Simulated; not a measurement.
In plane-wave PAW PBE+D3(BJ), Fe in the bcc (W type) structure (Im-3m) relaxes to a = 2.805 Å.

Electronic character: metallic (no gap). The magnetic state found is ferromagnetic.

The bulk modulus is 210 GPa. The relaxed-ion elastic constants in GPa are C11 = 307, C12 = 165, C44 = 129. The elastic constants imply a Debye temperature near 518 K.

Measured, for comparison: a (Å) 2.853 [static lattice; 0 K; as given in Daniel Mejia-Rodriguez, S. B. Trickey, Physical review. B. (2018), arXiv:1807.09216] against 2.805; B₀ (GPa) 174 [static lattice; 0 K; as given in H. Levämäki, M. P. J. Punkkinen, K. Kokko et al., Physical Review B (2014), arXiv:1402.3671] against 210; C11 (GPa) 243 [0 K or low temperature; 4 K; as given in Xianwei Sha, R. E. Cohen, Physical Review B (2006), arXiv:cond-mat/0612308] against 307. The calculation is for a static lattice.

The PBE+D3(BJ) relaxation kept the symmetry of its start. The final state is ferromagnetic, chosen from 3 collinear starts compared on coarse meshes (ties went to the first, and starts can fall back to one state), not a proven ground state. Textbook magnetic order: ferromagnetic. The pairwise dispersion correction was not fitted to metals. As this level gives no gap, shear constants depend on the k-mesh and smearing (Fermi–Dirac, 0.1 eV here). On the denser mesh and wider smearing of the elastic run this cell carries a stress of 0.5 GPa.

Potentials: the later of the program's two PAW sets.
